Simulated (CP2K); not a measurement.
# HF/3-21G run of C6H6 (fulvene)

Aim: the vertical singlet–triplet gap of C6H6 (fulvene) at HF/3-21G, from 2 runs. 

The calculation is run with CP2K 2026.2.

1 further run of the same task is left out (set aside as unsound or not needed).

**The experiment to reproduce.**

From NIST CCCBDB, for the gas: dipole moment 0.42 D.

How close the calculation comes is told below.

### Step 1. The structure to begin with

The species is C6H6 (12 atoms), meant as a singlet with charge 0. SMILES: `C=C1C=CC=C1`. The shape is that of a PBE0-D4/def2-TZVP optimisation.

Bond lengths: C1–C2 1.336 Å, C2–C3 1.465 Å, C3–C4 1.346 Å, C4–C5 1.466 Å, C2–C6 1.465 Å, C5–C6 1.346 Å, C1–H7 1.084 Å, C1–H8 1.084 Å, C3–H9 1.081 Å, C4–H10 1.082 Å, C5–H11 1.082 Å, C6–H12 1.081 Å. Some angles: C1–C2–C3 126.8°, C1–C2–C6 126.8°, C3–C2–C6 106.3°, C2–C3–C4 107.8°, C3–C4–C5 109.0°, C4–C5–C6 109.0°, C2–C6–C5 107.8°, C2–C1–H7 121.3°, C2–C1–H8 121.3°, C2–C3–H9 124.6°.

### Step 2. A single-point energy at HF/3-21G

Contents of job.inp:

```
&GLOBAL
    PROJECT job
    RUN_TYPE ENERGY
    PRINT_LEVEL MEDIUM
&END GLOBAL

&FORCE_EVAL
    METHOD QUICKSTEP
    &DFT
        BASIS_SET_FILE_NAME ./3_21g.basis
        POTENTIAL_FILE_NAME POTENTIAL
        CHARGE 0
        MULTIPLICITY 1
        &QS
            METHOD GAPW
            EPS_DEFAULT 1.0E-10
        &END QS
        &MGRID
            CUTOFF 280
            REL_CUTOFF 50
            NGRIDS 4
        &END MGRID
        &POISSON
            PERIODIC NONE
            POISSON_SOLVER MULTIPOLE
        &END POISSON
        &SCF
            SCF_GUESS ATOMIC
            EPS_SCF 1.0E-07
            MAX_SCF 150
            ADDED_MOS 3
            &DIAGONALIZATION
                ALGORITHM STANDARD
            &END DIAGONALIZATION
            &MIXING
                METHOD DIRECT_P_MIXING
                ALPHA 0.4
            &END MIXING
        &END SCF
        &XC
            &XC_FUNCTIONAL NONE
            &END XC_FUNCTIONAL
            &HF
                FRACTION 1
                &SCREENING
                    EPS_SCHWARZ 1.0E-10
                    SCREEN_ON_INITIAL_P F
                &END SCREENING
                &INTERACTION_POTENTIAL
                    POTENTIAL_TYPE COULOMB
                &END INTERACTION_POTENTIAL
                &MEMORY
                    MAX_MEMORY 1050
                &END MEMORY
            &END HF
        &END XC
        &PRINT
            &MOMENTS
                PERIODIC F
                REFERENCE COM
                MAX_MOMENT 1
            &END MOMENTS
            &MO ON
                ENERGIES T
                OCCUPATION_NUMBERS T
                NDIGITS 6
                &EACH
                    QS_SCF 0
                &END EACH
                ADD_LAST NUMERIC
            &END MO
            &LOWDIN ON
            &END LOWDIN
            &HIRSHFELD OFF
            &END HIRSHFELD
        &END PRINT
    &END DFT
    &SUBSYS
        &CELL
            ABC [angstrom] 10.1 11.4 11.1
            PERIODIC NONE
        &END CELL
        &COORD
            C     -0.818100    -1.597600     0.906600
            C     -0.269900    -0.537800     0.305500
            C      0.652900     0.430400     0.902600
            C      0.964800     1.337500    -0.041700
            C      0.261500     0.997400    -1.282700
            C     -0.471600    -0.113400    -1.081700
            H     -1.493400    -2.259800     0.376500
            H     -0.605400    -1.830200     1.944100
            H      1.002400     0.394600     1.924400
            H      1.624900     2.186300     0.076600
            H      0.333200     1.561600    -2.202900
            H     -1.104400    -0.624200    -1.793300
        &END COORD
        &TOPOLOGY
            &CENTER_COORDINATES
            &END CENTER_COORDINATES
        &END TOPOLOGY
        &KIND C
            BASIS_SET 3-21G
            POTENTIAL ALL
            LEBEDEV_GRID 194
            RADIAL_GRID 100
        &END KIND
        &KIND H
            BASIS_SET 3-21G
            POTENTIAL ALL
            LEBEDEV_GRID 194
            RADIAL_GRID 100
        &END KIND
    &END SUBSYS
&END FORCE_EVAL
```

The run is started by

```
$ OMP_NUM_THREADS=1 cp2k.psmp job.inp > job.out
```

What it wrote:

```text
CP2K| version string:                                       CP2K version 2026.2
[...]
 GLOBAL| Method name                                                        CP2K
[...]
 GLOBAL| Run type                                                         ENERGY
[...]
 DFT| Spin restricted Kohn-Sham (RKS) calculation                            RKS
 DFT| Multiplicity                                                             1
[...]
 DFT| Charge                                                                   0
[...]
 QS| Method:                                                                GAPW
[...]
 QS| Density cutoff [a.u.]:                                                140.0
[...]
 QS| Relative density cutoff [a.u.]:                                        25.0
[...]
                             - Atoms:                                         12
[...]
                             - Spherical basis functions:                     66
[...]
 Number of electrons:                                                         42
[...]
     1 P_Mix/Diag. 0.40E+00    0.9     0.56514576      -232.1384006859 -2.32E+02
[...]
    18 DIIS/Diag.  0.12E-06    0.4     0.00000006      -229.3551816995 -5.97E-13
  *** SCF run converged in    18 steps ***
[...]
  Overlap energy of the core charge distribution:               0.00001876272371
  Self energy of the core charge distribution:               -183.13932346752364
  Core Hamiltonian energy:                                    -40.15341930687792
  Hartree energy:                                              75.78916159051968
  Exchange-correlation energy:                                  0.00000000000000
  Hartree-Fock Exchange energy:                               -33.06181132184363
[...]
                     Mulliken Population Analysis
 #  Atom  Element  Kind  Atomic population                           Net charge
       1     C        1          6.383461                             -0.383461
       2     C        1          6.099500                             -0.099500
       3     C        1          6.214277                             -0.214277
       4     C        1          6.244625                             -0.244625
       5     C        1          6.244901                             -0.244901
       6     C        1          6.214012                             -0.214012
       7     H        2          0.770136                              0.229864
       8     H        2          0.770916                              0.229084
       9     H        2          0.765170                              0.234830
      10     H        2          0.763832                              0.236168
      11     H        2          0.764371                              0.235629
      12     H        2          0.764798                              0.235202
[...]
  Dipole moment [Debye]
    X= -0.3047994E+00 Y= -0.5859409E+00 Z=  0.3298722E+00  Total=      0.7382717
 ENERGY| Total FORCE_EVAL ( QS ) energy [hartree]           -229.355181699473604
[...]
```

Run time: 8.1 s. Hardware: 1 thread of Arm Neoverse V1, shared host; peak memory 0.66 GiB.

### Step 3. The triplet, same level

Contents of gas.inp:

```
&GLOBAL
    PROJECT gas
    RUN_TYPE ENERGY
    PRINT_LEVEL MEDIUM
&END
&FORCE_EVAL
    METHOD Quickstep
    &DFT
        BASIS_SET_FILE_NAME ./3_21g.basis
        POTENTIAL_FILE_NAME POTENTIAL
        MULTIPLICITY 3
        UNRESTRICTED_KOHN_SHAM T
        &QS
            METHOD GAPW
            EPS_DEFAULT 1.0E-10
        &END
        &MGRID
            CUTOFF 280
            REL_CUTOFF 50
            NGRIDS 4
        &END
        &POISSON
            PERIODIC NONE
            POISSON_SOLVER MULTIPOLE
        &END
        &SCF
            SCF_GUESS ATOMIC
            EPS_SCF 1.0E-07
            MAX_SCF 150
            ADDED_MOS 3
            &DIAGONALIZATION
                ALGORITHM STANDARD
            &END
            &MIXING
                METHOD DIRECT_P_MIXING
                ALPHA 0.4
            &END
        &END
        &XC
            &XC_FUNCTIONAL NONE
            &END
            &HF
                FRACTION 1
                &SCREENING
                    EPS_SCHWARZ 1.0E-10
                &END
                &MEMORY
                    MAX_MEMORY 1050
                &END
            &END
        &END
        &PRINT
            &MOMENTS
                PERIODIC F
                REFERENCE COM
                MAX_MOMENT 1
            &END
            &MO ON
                ENERGIES T
                OCCUPATION_NUMBERS T
                NDIGITS 6
                &EACH
                    QS_SCF 0
                &END
                ADD_LAST NUMERIC
            &END
            &LOWDIN ON
            &END
            &HIRSHFELD OFF
            &END
        &END
    &END
    &SUBSYS
        &CELL
            ABC 10.1 11.4 11.1
            PERIODIC NONE
        &END
        &COORD
            UNIT bohr
            C     -1.5459849    -3.0190265     1.7132257
            C     -0.5100371    -1.0162947     0.5773113
            C      1.2338022     0.8133381     1.7056668
            C      1.8232078     2.5275087    -0.0788016
            C      0.4941634     1.8848128    -2.4239517
            C     -0.8911948    -0.2142949    -2.0441167
            H     -2.8221170    -4.2704031     0.7114819
            H     -1.1440402    -3.4585768     3.6738166
            H      1.8942615     0.7456859     3.6365890
            H      3.0706160     4.1315082     0.1447530
            H      0.6296567     2.9509963    -4.1628777
            H     -2.0870135    -1.1795670    -3.3888459
        &END
        &TOPOLOGY
            &CENTER_COORDINATES
            &END
        &END
        &KIND C
            BASIS_SET 3-21G
            POTENTIAL ALL
            LEBEDEV_GRID 194
            RADIAL_GRID 100
        &END
        &KIND H
            BASIS_SET 3-21G
            POTENTIAL ALL
            LEBEDEV_GRID 194
            RADIAL_GRID 100
        &END
    &END
&END
```

The run is started by

```
$ OMP_NUM_THREADS=1 cp2k.psmp -i gas.inp -o gas.out
```

What it wrote, shortened:

```text
CP2K| version string:                                       CP2K version 2026.2
[...]
 GLOBAL| Method name                                                        CP2K
[...]
 GLOBAL| Run type                                                         ENERGY
[...]
 DFT| Spin unrestricted (spin-polarized) Kohn-Sham calculation               UKS
 DFT| Multiplicity                                                             3
[...]
 DFT| Charge                                                                   0
[...]
 QS| Method:                                                                GAPW
[...]
 QS| Density cutoff [a.u.]:                                                140.0
[...]
 QS| Relative density cutoff [a.u.]:                                        25.0
[...]
                             - Atoms:                                         12
[...]
                             - Spherical basis functions:                     66
[...]
 Number of electrons:                                                         22
[...]
     1 P_Mix/Diag. 0.40E+00    1.0     0.31071672      -232.2154422366 -2.32E+02
[...]
    28 DIIS/Diag.  0.35E-06    0.6     0.00000002      -229.2941799866 -5.97E-13
  *** SCF run converged in    28 steps ***
[...]
  Overlap energy of the core charge distribution:               0.00001876272403
  Self energy of the core charge distribution:               -183.13932346752364
  Core Hamiltonian energy:                                    -39.89141546721861
  Hartree energy:                                              75.65842751682472
  Exchange-correlation energy:                                  0.00000000000000
  Hartree-Fock Exchange energy:                               -33.16959141816233
[...]
  Ideal and single determinant S**2 :                    2.000000       2.154849
[...]
                     Mulliken Population Analysis
 #  Atom  Element  Kind  Atomic population (alpha,beta) Net charge  Spin moment
       1     C        1         3.731761     2.684133    -0.415894     1.047629
       2     C        1         2.612725     3.500535    -0.113261    -0.887810
[...]
  Dipole moment [Debye]
    X=  0.2333633E+00 Y=  0.4496804E+00 Z= -0.2561195E+00  Total=      0.5676866
 ENERGY| Total FORCE_EVAL ( QS ) energy [hartree]           -229.294179986552450
[...]
```

Run time: 18 s. Hardware: 1 thread of Arm Neoverse V1, shared host; peak memory 0.69 GiB.

### Step 4. Results

Level: HF/3-21G.

```
                                        quantity          value
                           singlet: total energy  -229.35518 Eh
                          singlet: dipole moment         0.74 D
                            singlet: HOMO energy       -8.38 eV
                            singlet: LUMO energy        2.03 eV
                          singlet: HOMO–LUMO gap       10.41 eV
                           triplet: total energy  -229.29418 Eh
                          triplet: dipole moment         0.57 D
     triplet: HOMO energy (highest over α and β)       -6.19 eV
      triplet: LUMO energy (lowest over α and β)        0.57 eV
                                   triplet: ⟨S²⟩          2.155
vertical energy of the triplet above the singlet       1.660 eV
```

At this shape the triplet lies 1.66 eV (38 kcal/mol) above the singlet. At HF/3-21G: Experiment gives 0.42 D for the dipole moment (NIST CCCBDB), so the computed value is 0.32 D (76 %) too high. ⟨S²⟩ (triplet) is 2.15 where a pure triplet has 2.00: the reference is spin-contaminated.
